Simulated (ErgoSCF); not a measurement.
# PN (phosphorus nitride): PBE0/def2-SVP

Wanted: the energy of PN (phosphorus nitride). 

The calculation is run with ErgoSCF 3.8.

9 further runs of the same task are left out: 6 that didn't finish, 3 set aside as unsound or not needed.

### Step 1. The system as given

PN has 2 atoms, charge 0, and is taken as a singlet. SMILES: `N#P`. Geometry: the measured bond length.

Bond lengths: N1–P2 1.491 Å.

### Step 2. The energy at PBE0/def2-SVP

Input file ergo.in:

```
set_nthreads(1)
molecule_inline
N    0.00000000   0.00000000   0.00000000
P    0.00000000   0.00000000   2.81732843
EOF
charge = 0
scf.use_diagonalization = 1
basis = "def2-SVP"
tmpdir = "."
XC.sparse_mode = 0
XC.angint = 41
XC.radint = 1e-11
scf.max_number_of_iterations = 120
scf.output_mulliken_pop = 1
run "PBE0"
```

The basis set def2-SVP is read from a file made from the Basis Set Exchange's data (not shown).

Launch:

```bash
$ ergo < ergo.in
```

What values should one expect? Wanted: total energy; dipole moment.

**Answer.** As computed:

At PBE0/def2-SVP:

| quantity | value |
| --- | --- |
| total energy | -395.71207 Eh |
| dipole moment | 2.54 D |

In words: The measured dipole moment is 2.75 D (NIST CCCBDB); the computed value is 0.21 D (8 %) too low.

**Sources of the measured values.**

NIST CCCBDB quotes, for the gas: dipole moment 2.75 D.

Timing: the ErgoSCF run behind this (2 atoms in its input) took 4.8 s of wall time on one thread of Arm Neoverse V2. The host was shared with other jobs.
